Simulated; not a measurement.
How well does each level of theory give the band gap of chalcopyrite AgInS2?

Reference value: 1.87 eV (measured, temperature not stated, not corrected to a static lattice, direct or pseudo-direct at Γ; as tabulated in Ghosh et al. (2024), arXiv:2401.16805).

```json
[
 {"level (code)": "LDA", "value (eV)": "0.19", "cell (Å³/atom)": "23.05", "difference (eV)": "-1.68"},
 {"level (code)": "PBEsol", "value (eV)": "0.26", "cell (Å³/atom)": "23.85", "difference (eV)": "-1.61"},
 {"level (code)": "r²SCAN", "value (eV)": "0.82", "cell (Å³/atom)": "24.62", "difference (eV)": "-1.05"},
 {"level (code)": "r²SCAN+rVV10", "value (eV)": "0.78", "cell (Å³/atom)": "24.24", "difference (eV)": "-1.09"}
]
```

Of the ranked levels r²SCAN (-1.05 eV) comes nearest. Farthest off among them: LDA (-1.68 eV). No level tried lands within 0.5 eV. Even the nearest is off by 1.05 eV. All 4 levels lie below the reference.

Density-functional gaps are differences of (generalised) Kohn–Sham levels of a static lattice; semilocal ones lie below quasiparticle gaps as a rule. Measured gaps hold zero-point and thermal shifts unless a correction is named. Levels without +SOC have no spin–orbit coupling; where heavier elements are present it shifts gaps, mostly down, and can invert bands.  Each level is taken at its own relaxed cell. Cutoffs differ between the levels. The program's density-functional and Hartree–Fock values are scalar-relativistic unless marked +SOC, with PAW data made under PBE.

Differences are worked out from the printed values.

The program is a quantum-chemistry and plane-wave code.
